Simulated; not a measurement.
# NH3+ (doublet): PBE0, B3LYP, wB97M-V over a scan of the scale of all distances, 6-31G

How well do these functionals follow the top wave-function level for NH3+ (doublet) over a scan of the scale of all distances?

Program: an electronic-structure code, Gaussian basis. Level of theory: 6-31G, all electrons in the functionals. These are calculated values, not measurements.

The runs, in order: PBE0, B3LYP, wB97M-V, at 0.884; 1.000; 1.102; 1.296; 1.513; 1.724; 1.981; 2.385.

12 further runs of the same task are left out: 8 that didn't finish, 4 set aside as unsound or not needed.

### Step 1. The geometry

The geometry derives from a PBE0/def2-TZVP stationary point (not a proven minimum). All distances are scaled together.

4 atoms, charge 1, spin multiplicity 2.

Atoms are counted from 1 here; the program's logs count them from 0.

Bond lengths: N1–H2 1.024 Å, N1–H3 1.024 Å, N1–H4 1.024 Å. Angles: H2–N1–H3 120.0°, H2–N1–H4 120.0°, H3–N1–H4 120.0°.

No dispersion term is added; wB97M-V holds VV10 nonlocal correlation. B3LYP takes the VWN-RPA correlation.

The geometry shown and the zero of energy belong to the point 1.000. The yardstick, FCI, and other wave-function levels (R restricted, U unrestricted, valence and pair active spaces) come from earlier runs.

### Step 2. PBE0, 0.884

in.yaml

```yaml
crystal:
  periodic: [false, false, false]
  atoms:
    - {symbol: N, position_ang: [0.000000, 0.000000, 0.000000]}
    - {symbol: H, position_ang: [0.905234, 0.012160, -0.000062]}
    - {symbol: H, position_ang: [-0.463148, 0.777872, -0.002442]}
    - {symbol: H, position_ang: [-0.442087, -0.790032, 0.002503]}
basis:
  gaussian: {orbitals: 6-31G}
total_charge: 1
magnetization: {spin_polarized: true, initial_magnetization: 1}
hamiltonian: {xc: {name: PBE0}}
output: {orbitals: {seedname: orbitals}}
```

Started as:

```console
dft run in.yaml --threads 1 --pin off --events-out ev --progress --plain --max-ram 2393MiB
```

The program printed, cut to the lines that bear on the results:

```text
Functional definition: PBE0
  name "PBE0"
  cite "Adamo & Barone, J. Chem. Phys. 110, 6158 (1999) doi:10.1063/1.478522"
  cite "Perdew, Burke & Ernzerhof, Phys. Rev. Lett. 77, 3865 (1996) doi:10.1103/PhysRevLett.77.3865"
  parent pbe
[...]
228 factors; integrals over basis functions are off by at most 3.2e-4 eV
[...]
mean field -1525.60845815 eV, -56.0650767424 hartree, gradient 3.0e-5 eV, S^2 0.752237; 0 other end points of the search recorded, 0 dependent functions left out
reference -1525.60846660 eV, -56.0650770529 hartree; 5, 4 occupied and 10, 11 virtual orbitals, 228 factors
Total energy: -1525.60846660 eV, -56.0650770529 hartree
```

Wall time 0.21 s (1 thread of Intel Xeon Platinum 8488C, shared host).

From the report: ⟨S²⟩ of the determinant 0.752 (pure doublet: 0.75).

### Step 3. PBE0, 1.000

in.yaml

```yaml
crystal:
  periodic: [false, false, false]
  atoms:
    - {symbol: N, position_ang: [0.000000, 0.000000, 0.000000]}
    - {symbol: H, position_ang: [1.024021, 0.013755, -0.000070]}
    - {symbol: H, position_ang: [-0.523923, 0.879946, -0.002762]}
    - {symbol: H, position_ang: [-0.500098, -0.893701, 0.002832]}
basis:
  gaussian: {orbitals: 6-31G}
total_charge: 1
magnetization: {spin_polarized: true, initial_magnetization: 1}
hamiltonian: {xc: {name: PBE0}}
output: {orbitals: {seedname: orbitals}}
```

The command is unchanged.

The program printed, cut to the lines that bear on the results:

```text
Functional definition: PBE0
  name "PBE0"
  cite "Adamo & Barone, J. Chem. Phys. 110, 6158 (1999) doi:10.1063/1.478522"
  cite "Perdew, Burke & Ernzerhof, Phys. Rev. Lett. 77, 3865 (1996) doi:10.1103/PhysRevLett.77.3865"
  parent pbe
[...]
228 factors; integrals over basis functions are off by at most 3.2e-4 eV
[...]
mean field -1526.81064858 eV, -56.1092564257 hartree, gradient 8.6e-5 eV, S^2 0.753325; 0 other end points of the search recorded, 0 dependent functions left out
reference -1526.81065809 eV, -56.1092567755 hartree; 5, 4 occupied and 10, 11 virtual orbitals, 228 factors
Total energy: -1526.81065809 eV, -56.1092567755 hartree
```

Wall time 0.24 s (1 thread of Intel Xeon Platinum 8488C, shared host).

From the report: ⟨S²⟩ of the determinant 0.753 (pure doublet: 0.75).

### Step 4. PBE0, 1.102

in.yaml

```yaml
crystal:
  periodic: [false, false, false]
  atoms:
    - {symbol: N, position_ang: [0.000000, 0.000000, 0.000000]}
    - {symbol: H, position_ang: [1.128471, 0.015158, -0.000077]}
    - {symbol: H, position_ang: [-0.577363, 0.969701, -0.003044]}
    - {symbol: H, position_ang: [-0.551108, -0.984859, 0.003121]}
basis:
  gaussian: {orbitals: 6-31G}
total_charge: 1
magnetization: {spin_polarized: true, initial_magnetization: 1}
hamiltonian: {xc: {name: PBE0}}
output: {orbitals: {seedname: orbitals}}
```

Launched as before.

The program printed, cut to the lines that bear on the results:

```text
Functional definition: PBE0
  name "PBE0"
  cite "Adamo & Barone, J. Chem. Phys. 110, 6158 (1999) doi:10.1063/1.478522"
  cite "Perdew, Burke & Ernzerhof, Phys. Rev. Lett. 77, 3865 (1996) doi:10.1103/PhysRevLett.77.3865"
  parent pbe
[...]
228 factors; integrals over basis functions are off by at most 2.8e-4 eV
[...]
mean field -1526.25563663 eV, -56.0888601129 hartree, gradient 2.7e-5 eV, S^2 0.754780; 0 other end points of the search recorded, 0 dependent functions left out
reference -1526.25564603 eV, -56.0888604582 hartree; 5, 4 occupied and 10, 11 virtual orbitals, 228 factors
Total energy: -1526.25564603 eV, -56.0888604582 hartree
```

It took 0.24 s on 1 thread of Intel Xeon Platinum 8488C, shared host.

From the report: ⟨S²⟩ of the determinant 0.755 (pure doublet: 0.75).

From 1.000: +0.555 eV.

### Step 5. PBE0, 1.296

in.yaml

```yaml
crystal:
  periodic: [false, false, false]
  atoms:
    - {symbol: N, position_ang: [0.000000, 0.000000, 0.000000]}
    - {symbol: H, position_ang: [1.327131, 0.017827, -0.000091]}
    - {symbol: H, position_ang: [-0.679004, 1.140410, -0.003580]}
    - {symbol: H, position_ang: [-0.648127, -1.158237, 0.003670]}
basis:
  gaussian: {orbitals: 6-31G}
total_charge: 1
magnetization: {spin_polarized: true, initial_magnetization: 1}
hamiltonian: {xc: {name: PBE0}}
output: {forces: true, orbitals: {seedname: orbitals}}
```

Same command.

The program printed:

```text
Functional definition: PBE0
  name "PBE0"
  cite "Adamo & Barone, J. Chem. Phys. 110, 6158 (1999) doi:10.1063/1.478522"
  cite "Perdew, Burke & Ernzerhof, Phys. Rev. Lett. 77, 3865 (1996) doi:10.1103/PhysRevLett.77.3865"
  parent pbe
  parameter a = 0.25
  parameter kappa = 0.804
  parameter beta = 0.06672455060314922
  exchange = (1 - a)*pbe_x(kappa = kappa, mu = beta*pi^2/3) + a*exact_x
  correlation = pbe_c(beta = beta)
228 factors; integrals over basis functions are off by at most 2.8e-4 eV
mean field evaluation 1: about -1514.8820 eV, gradient 4.3e1 eV
mean field evaluation 2: about -1507.2948 eV, gradient 5.5e1 eV
mean field evaluation 4: about -1523.5808 eV, gradient 3.1e-1 eV
mean field evaluation 8: about -1523.5758 eV, gradient 2.9e-2 eV
mean field -1523.57577129 eV, -55.9903768783 hartree, gradient 4.8e-5 eV, S^2 0.760159; 0 other end points of the search recorded, 0 dependent functions left out
the calculation of the forces begins
reference -1523.57578423 eV, -55.9903773538 hartree; 5, 4 occupied and 10, 11 virtual orbitals, 228 factors
Total energy: -1523.57578423 eV, -55.9903773538 hartree
Atom 0 at     0.000000     0.000000     0.000000 Å, force     0.000014     0.000000    -0.000000 eV/Å
Atom 1 at     1.327131     0.017827    -0.000091 Å, force    -5.189772    -0.069712     0.000355 eV/Å
Atom 2 at    -0.679004     1.140410    -0.003580 Å, force     2.655252    -4.459598     0.013998 eV/Å
Atom 3 at    -0.648127    -1.158237     0.003670 Å, force     2.534506     4.529310    -0.014353 eV/Å
Dipole moment:    -0.000001    -0.000000     0.000000 e Å
```

Run time: 1.4 s. Hardware: 1 thread of Intel Xeon Platinum 8488C, shared host.

From the report: ⟨S²⟩ of the determinant 0.760 (pure doublet: 0.75).

From 1.000: +3.235 eV.

### Step 6. PBE0, 1.513

in.yaml

```yaml
crystal:
  periodic: [false, false, false]
  atoms:
    - {symbol: N, position_ang: [0.000000, 0.000000, 0.000000]}
    - {symbol: H, position_ang: [1.549344, 0.020812, -0.000106]}
    - {symbol: H, position_ang: [-0.792695, 1.331358, -0.004179]}
    - {symbol: H, position_ang: [-0.756648, -1.352170, 0.004285]}
basis:
  gaussian: {orbitals: 6-31G}
total_charge: 1
magnetization: {spin_polarized: true, initial_magnetization: 1}
hamiltonian: {xc: {name: PBE0}}
output: {forces: true, orbitals: {seedname: orbitals}}
```

Same command.

The program printed:

```text
Functional definition: PBE0
  name "PBE0"
  cite "Adamo & Barone, J. Chem. Phys. 110, 6158 (1999) doi:10.1063/1.478522"
  cite "Perdew, Burke & Ernzerhof, Phys. Rev. Lett. 77, 3865 (1996) doi:10.1103/PhysRevLett.77.3865"
  parent pbe
  parameter a = 0.25
  parameter kappa = 0.804
  parameter beta = 0.06672455060314922
  exchange = (1 - a)*pbe_x(kappa = kappa, mu = beta*pi^2/3) + a*exact_x
  correlation = pbe_c(beta = beta)
228 factors; integrals over basis functions are off by at most 2.8e-4 eV
mean field evaluation 1: about -1506.9891 eV, gradient 5.0e1 eV
mean field evaluation 2: about -1471.4922 eV, gradient 7.2e1 eV
mean field evaluation 4: about -1520.0542 eV, gradient 3.7e0 eV
mean field evaluation 8: about -1520.1371 eV, gradient 2.5e-2 eV
mean field -1520.13711784 eV, -55.8640086948 hartree, gradient 7.6e-5 eV, S^2 0.780471; 0 other end points of the search recorded, 0 dependent functions left out
the calculation of the forces begins
reference -1520.13713093 eV, -55.8640091758 hartree; 5, 4 occupied and 10, 11 virtual orbitals, 228 factors
Total energy: -1520.13713093 eV, -55.8640091758 hartree
Atom 0 at     0.000000     0.000000     0.000000 Å, force    -0.000005    -0.000000     0.000000 eV/Å
Atom 1 at     1.549344     0.020812    -0.000106 Å, force    -4.909465    -0.065947     0.000336 eV/Å
Atom 2 at    -0.792695     1.331358    -0.004179 Å, force     2.511847    -4.218725     0.013242 eV/Å
Atom 3 at    -0.756648    -1.352170     0.004285 Å, force     2.397623     4.284672    -0.013578 eV/Å
Dipole moment:    -0.000004    -0.000000     0.000000 e Å
```

It took 0.27 s on 1 thread of Intel Xeon Platinum 8488C, shared host.

From the report: ⟨S²⟩ of the determinant 0.780 (pure doublet: 0.75).

From 1.000: +6.674 eV.

### Step 7. PBE0, 1.724

in.yaml

```yaml
crystal:
  periodic: [false, false, false]
  atoms:
    - {symbol: N, position_ang: [0.000000, 0.000000, 0.000000]}
    - {symbol: H, position_ang: [1.765412, 0.023714, -0.000121]}
    - {symbol: H, position_ang: [-0.903243, 1.517027, -0.004762]}
    - {symbol: H, position_ang: [-0.862169, -1.540741, 0.004882]}
basis:
  gaussian: {orbitals: 6-31G}
total_charge: 1
magnetization: {spin_polarized: true, initial_magnetization: 1}
hamiltonian: {xc: {name: PBE0}}
output: {forces: true, orbitals: {seedname: orbitals}}
```

Same command.

The program printed:

```text
Functional definition: PBE0
  name "PBE0"
  cite "Adamo & Barone, J. Chem. Phys. 110, 6158 (1999) doi:10.1063/1.478522"
  cite "Perdew, Burke & Ernzerhof, Phys. Rev. Lett. 77, 3865 (1996) doi:10.1103/PhysRevLett.77.3865"
  parent pbe
  parameter a = 0.25
  parameter kappa = 0.804
  parameter beta = 0.06672455060314922
  exchange = (1 - a)*pbe_x(kappa = kappa, mu = beta*pi^2/3) + a*exact_x
  correlation = pbe_c(beta = beta)
228 factors; integrals over basis functions are off by at most 2.2e-4 eV
mean field evaluation 1: about -1498.2119 eV, gradient 5.6e1 eV
mean field evaluation 2: about -1444.6348 eV, gradient 7.6e1 eV
mean field evaluation 4: about -1516.3215 eV, gradient 1.3e1 eV
mean field evaluation 8: about -1517.2502 eV, gradient 2.2e-1 eV
mean field evaluation 16: about -1517.2572 eV, gradient 2.1e-5 eV
mean field -1517.25718600 eV, -55.7581731515 hartree, gradient 2.1e-5 eV, S^2 0.919842; 2 other end points of the search recorded, 0 dependent functions left out
the calculation of the forces begins
reference -1517.25719781 eV, -55.7581735858 hartree; 5, 4 occupied and 10, 11 virtual orbitals, 228 factors
Total energy: -1517.25719781 eV, -55.7581735858 hartree
Atom 0 at     0.000000     0.000000     0.000000 Å, force    -0.000017    -0.000000     0.000000 eV/Å
Atom 1 at     1.765412     0.023714    -0.000121 Å, force    -3.887178    -0.052215     0.000266 eV/Å
Atom 2 at    -0.903243     1.517027    -0.004762 Å, force     1.988817    -3.340282     0.010485 eV/Å
Atom 3 at    -0.862169    -1.540741     0.004882 Å, force     1.898377     3.392497    -0.010750 eV/Å
Dipole moment:    -0.000001    -0.000000     0.000000 e Å
```

It took 0.33 s on 1 thread of Intel Xeon Platinum 8488C, shared host.

From the report: ⟨S²⟩ of the determinant 0.920 (pure doublet: 0.75).

From 1.000: +9.553 eV.

### Step 8. PBE0, 1.981

in.yaml

```yaml
crystal:
  periodic: [false, false, false]
  atoms:
    - {symbol: N, position_ang: [0.000000, 0.000000, 0.000000]}
    - {symbol: H, position_ang: [2.028585, 0.027249, -0.000139]}
    - {symbol: H, position_ang: [-1.037891, 1.743173, -0.005472]}
    - {symbol: H, position_ang: [-0.990694, -1.770422, 0.005610]}
basis:
  gaussian: {orbitals: 6-31G}
total_charge: 1
magnetization: {spin_polarized: true, initial_magnetization: 1}
hamiltonian: {xc: {name: PBE0}}
output: {forces: true, orbitals: {seedname: orbitals}}
```

Same command.

The program printed:

```text
Functional definition: PBE0
  name "PBE0"
  cite "Adamo & Barone, J. Chem. Phys. 110, 6158 (1999) doi:10.1063/1.478522"
  cite "Perdew, Burke & Ernzerhof, Phys. Rev. Lett. 77, 3865 (1996) doi:10.1103/PhysRevLett.77.3865"
  parent pbe
  parameter a = 0.25
  parameter kappa = 0.804
  parameter beta = 0.06672455060314922
  exchange = (1 - a)*pbe_x(kappa = kappa, mu = beta*pi^2/3) + a*exact_x
  correlation = pbe_c(beta = beta)
228 factors; integrals over basis functions are off by at most 2.1e-4 eV
mean field evaluation 1: about -1487.8957 eV, gradient 6.2e1 eV
mean field evaluation 2: about -1414.7209 eV, gradient 7.1e1 eV
mean field evaluation 4: about -1511.1387 eV, gradient 2.3e1 eV
mean field evaluation 8: about -1514.9045 eV, gradient 1.4e0 eV
mean field evaluation 16: about -1514.9248 eV, gradient 1.8e-3 eV
mean field evaluation 32: about -1514.9248 eV, gradient 9.7e-4 eV
mean field evaluation 64: about -1505.0449 eV, gradient 1.1e1 eV
mean field evaluation 96: about -1513.6661 eV, gradient 8.5e-2 eV
mean field evaluation 128: about -1514.8369 eV, gradient 4.4e-2 eV
mean field -1514.92477039 eV, -55.6724584591 hartree, gradient 7.6e-5 eV, S^2 1.689320; 10 other end points of the search recorded, 0 dependent functions left out
the calculation of the forces begins
reference -1514.92478566 eV, -55.6724590199 hartree; 5, 4 occupied and 10, 11 virtual orbitals, 228 factors
Total energy: -1514.92478566 eV, -55.6724590199 hartree
Atom 0 at     0.000000     0.000000     0.000000 Å, force     0.000072     0.000001    -0.000000 eV/Å
Atom 1 at     2.028585     0.027249    -0.000139 Å, force    -2.029109    -0.027256     0.000139 eV/Å
Atom 2 at    -1.037891     1.743173    -0.005472 Å, force     1.038122    -1.743558     0.005473 eV/Å
Atom 3 at    -0.990694    -1.770422     0.005610 Å, force     0.990915     1.770813    -0.005612 eV/Å
Dipole moment:     0.000010     0.000000    -0.000000 e Å
```

Run time: 1.9 s. Hardware: 1 thread of Intel Xeon Platinum 8488C, shared host.

From the report: ⟨S²⟩ of the determinant 1.689 (pure doublet: 0.75). The determinant is far from a pure spin state, so its energy mixes those of several spin states (harmless only where they are near-degenerate, as at dissociation).

From 1.000: +11.886 eV.

### Step 9. PBE0, 2.385

in.yaml

```yaml
crystal:
  periodic: [false, false, false]
  atoms:
    - {symbol: N, position_ang: [0.000000, 0.000000, 0.000000]}
    - {symbol: H, position_ang: [2.442290, 0.032806, -0.000167]}
    - {symbol: H, position_ang: [-1.249556, 2.098671, -0.006587]}
    - {symbol: H, position_ang: [-1.192734, -2.131477, 0.006754]}
basis:
  gaussian: {orbitals: 6-31G}
total_charge: 1
magnetization: {spin_polarized: true, initial_magnetization: 1}
hamiltonian: {xc: {name: PBE0}}
output: {orbitals: {seedname: orbitals}}
```

Same command.

The program printed, cut to the lines that bear on the results:

```text
Functional definition: PBE0
  name "PBE0"
  cite "Adamo & Barone, J. Chem. Phys. 110, 6158 (1999) doi:10.1063/1.478522"
  cite "Perdew, Burke & Ernzerhof, Phys. Rev. Lett. 77, 3865 (1996) doi:10.1103/PhysRevLett.77.3865"
  parent pbe
[...]
228 factors; integrals over basis functions are off by at most 2.3e-4 eV
[...]
mean field -1513.54587046 eV, -55.6217848212 hartree, gradient 1.0e-5 eV, S^2 2.458944; 8 other end points of the search recorded, 0 dependent functions left out
reference -1513.54589071 eV, -55.6217855654 hartree; 5, 4 occupied and 10, 11 virtual orbitals, 228 factors
Total energy: -1513.54589071 eV, -55.6217855654 hartree
```

Run time: 1.8 s. Hardware: 1 thread of Intel Xeon Platinum 8488C, shared host.

From the report: ⟨S²⟩ of the determinant 2.459 (pure doublet: 0.75). The determinant is far from a pure spin state, so its energy mixes those of several spin states (harmless only where they are near-degenerate, as at dissociation).

From 1.000: +13.265 eV.

### Step 10. B3LYP, 0.884

in.yaml

```yaml
crystal:
  periodic: [false, false, false]
  atoms:
    - {symbol: N, position_ang: [0.000000, 0.000000, 0.000000]}
    - {symbol: H, position_ang: [0.905234, 0.012160, -0.000062]}
    - {symbol: H, position_ang: [-0.463148, 0.777872, -0.002442]}
    - {symbol: H, position_ang: [-0.442087, -0.790032, 0.002503]}
basis:
  gaussian: {orbitals: 6-31G}
total_charge: 1
magnetization: {spin_polarized: true, initial_magnetization: 1}
hamiltonian: {xc: {name: B3LYP}}
```

Same command.

The program printed, cut to the lines that bear on the results:

```text
Functional definition: B3LYP
  name "B3LYP"
  cite "Stephens, Devlin, Chabalowski & Frisch, J. Phys. Chem. 98, 11623 (1994) doi:10.1021/j100096a001"
  cite "Becke, Phys. Rev. A 38, 3098 (1988) doi:10.1103/PhysRevA.38.3098"
  cite "Lee, Yang & Parr, Phys. Rev. B 37, 785 (1988) doi:10.1103/PhysRevB.37.785"
  cite "Vosko, Wilk & Nusair, Can. J. Phys. 58, 1200 (1980) doi:10.1139/p80-159"
[...]
228 factors; integrals over basis functions are off by at most 3.2e-4 eV
[...]
mean field -1527.40049956 eV, -56.1309330495 hartree, gradient 4.6e-5 eV, S^2 0.752004; 0 other end points of the search recorded, 0 dependent functions left out
reference -1527.40059823 eV, -56.1309366756 hartree; 5, 4 occupied and 10, 11 virtual orbitals, 228 factors
Total energy: -1527.40059823 eV, -56.1309366756 hartree
```

Run time: 0.24 s. Hardware: 1 thread of Intel Xeon Platinum 8488C, shared host.

From the report: ⟨S²⟩ of the determinant 0.752 (pure doublet: 0.75).

### Step 11. B3LYP, 1.000

in.yaml

```yaml
crystal:
  periodic: [false, false, false]
  atoms:
    - {symbol: N, position_ang: [0.000000, 0.000000, 0.000000]}
    - {symbol: H, position_ang: [1.024021, 0.013755, -0.000070]}
    - {symbol: H, position_ang: [-0.523923, 0.879946, -0.002762]}
    - {symbol: H, position_ang: [-0.500098, -0.893701, 0.002832]}
basis:
  gaussian: {orbitals: 6-31G}
total_charge: 1
magnetization: {spin_polarized: true, initial_magnetization: 1}
hamiltonian: {xc: {name: B3LYP}}
```

Same command.

The program printed, cut to the lines that bear on the results:

```text
Functional definition: B3LYP
  name "B3LYP"
  cite "Stephens, Devlin, Chabalowski & Frisch, J. Phys. Chem. 98, 11623 (1994) doi:10.1021/j100096a001"
  cite "Becke, Phys. Rev. A 38, 3098 (1988) doi:10.1103/PhysRevA.38.3098"
  cite "Lee, Yang & Parr, Phys. Rev. B 37, 785 (1988) doi:10.1103/PhysRevB.37.785"
  cite "Vosko, Wilk & Nusair, Can. J. Phys. 58, 1200 (1980) doi:10.1139/p80-159"
[...]
228 factors; integrals over basis functions are off by at most 3.2e-4 eV
[...]
mean field -1528.64103825 eV, -56.1765220057 hartree, gradient 1.0e-5 eV, S^2 0.753029; 0 other end points of the search recorded, 0 dependent functions left out
reference -1528.64114035 eV, -56.1765257576 hartree; 5, 4 occupied and 10, 11 virtual orbitals, 228 factors
Total energy: -1528.64114035 eV, -56.1765257576 hartree
```

Wall time 0.24 s (1 thread of Intel Xeon Platinum 8488C, shared host).

From the report: ⟨S²⟩ of the determinant 0.753 (pure doublet: 0.75).

### Step 12. B3LYP, 1.102

in.yaml

```yaml
crystal:
  periodic: [false, false, false]
  atoms:
    - {symbol: N, position_ang: [0.000000, 0.000000, 0.000000]}
    - {symbol: H, position_ang: [1.128471, 0.015158, -0.000077]}
    - {symbol: H, position_ang: [-0.577363, 0.969701, -0.003044]}
    - {symbol: H, position_ang: [-0.551108, -0.984859, 0.003121]}
basis:
  gaussian: {orbitals: 6-31G}
total_charge: 1
magnetization: {spin_polarized: true, initial_magnetization: 1}
hamiltonian: {xc: {name: B3LYP}}
```

Launched as before.

The program printed, cut to the lines that bear on the results:

```text
Functional definition: B3LYP
  name "B3LYP"
  cite "Stephens, Devlin, Chabalowski & Frisch, J. Phys. Chem. 98, 11623 (1994) doi:10.1021/j100096a001"
  cite "Becke, Phys. Rev. A 38, 3098 (1988) doi:10.1103/PhysRevA.38.3098"
  cite "Lee, Yang & Parr, Phys. Rev. B 37, 785 (1988) doi:10.1103/PhysRevB.37.785"
  cite "Vosko, Wilk & Nusair, Can. J. Phys. 58, 1200 (1980) doi:10.1139/p80-159"
[...]
228 factors; integrals over basis functions are off by at most 2.8e-4 eV
[...]
mean field -1528.12723457 eV, -56.1576400687 hartree, gradient 4.3e-5 eV, S^2 0.754415; 0 other end points of the search recorded, 0 dependent functions left out
reference -1528.12734017 eV, -56.1576439494 hartree; 5, 4 occupied and 10, 11 virtual orbitals, 228 factors
Total energy: -1528.12734017 eV, -56.1576439494 hartree
```

It took 0.24 s on 1 thread of Intel Xeon Platinum 8488C, shared host.

From the report: ⟨S²⟩ of the determinant 0.754 (pure doublet: 0.75).

From 1.000: +0.514 eV.

(Continued in part 2 of 3.)
